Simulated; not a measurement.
### Question
ZrB2 in space group P6/mmm (No. 191; Zr on 1a, B on 2d) is relaxed with DFT-PBE with PAW potentials. What lattice parameters of the conventional cell result?

### Answer
a = 3.171 Å, c = 3.542 Å.

### Question
Is it a metal or does it have a gap at this level?

### Answer
No gap at this level.

Measured, for comparison: a (Å) 3.170 [room temperature; as given in Yanhui Zhang, Alessandro Lunghi, Stefano Sanvito, Acta Materialia (2020), arXiv:1911.03307] against 3.171; c (Å) 3.532 [room temperature; as given in Yanhui Zhang, Alessandro Lunghi, Stefano Sanvito, Acta Materialia (2020), arXiv:1911.03307] against 3.542. The calculation is for a static lattice.

The PBE relaxation kept the symmetry of its start. The run is not spin-polarised. Spin–orbit coupling is left out wherever it is not named.

Potentials: the later of the program's two PAW sets.
